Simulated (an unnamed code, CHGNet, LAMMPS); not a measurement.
# Ladder of methods for the c axis length of graphite

Reference value: 6.67 Å (measured, low temperature, zero-point motion not removed; as tabulated in Berland et al. (2010), arXiv:1007.3305).

| level (code) | value (Å) | difference (%) |
|---|---|---|
| LCBOP C.lcbop (LAMMPS) | 6.692 | +0.33 |
| CHGNet 0.3.0 | 7.684 | +15.2 |
| LDA (unnamed code) | 6.653 | -0.25 |
| PBE (unnamed code) | 8.718 | +31 |
| PBE-D4 (unnamed code) | 6.660 | -0.15 |
| rVV10 (unnamed code) | 6.741 | +1.06 |
| r²SCAN (unnamed code) | 7.061 | +5.86 |
| HSE06 (unnamed code) | 8.008 | +20 |
| r²SCANh (unnamed code) | 7.035 | +5.47 |

Once the reference is moved by up to 0.47 % (a margin picked here for doubts on the reference and the settings, and for temperature and zero-point motion) and values within 0.17 % count as equal, the nearest can be PBE-D4 (-0.15 %), LDA (-0.25 %) or LCBOP C.lcbop (+0.33 %). Of all the levels shown, PBE (+31 %) misses by most. Within 2 %: LCBOP C.lcbop, LDA, PBE-D4, rVV10.

The measured value isn't corrected to a static lattice, so vibrations enter the comparison.  CHGNet 0.3.0: the stacking is still that of graphite, but the layers lie too far apart; the potential was trained on PBE and PBE+U data, which lack a dispersion term. LDA: LDA has no dispersion term either, though it tends to give short spacings of layers, chains or molecules. PBE: for a layered or molecular solid the relaxed cell lies over 5 % above the published volume, where the minimum can be shallow. PBE, r²SCAN, HSE06, r²SCANh: the cell comes from a level without a dispersion term, which matters for the spacing of layers, chains or molecules. Cutoffs and k meshes differ between the levels. The unnamed code's density-functional and Hartree–Fock values are scalar-relativistic unless marked +SOC, with PAW data made under PBE.

Empirical potentials (LCBOP C.lcbop) are fitted to chosen data: where that held the value shown, agreement is built in, and what lay outside the fit can be far off. Machine-learned potentials (CHGNet 0.3.0) are trained on DFT data: a solid inside that data is no test of them.

Differences are worked out from the printed values.

The unnamed code is a program for electronic structure.
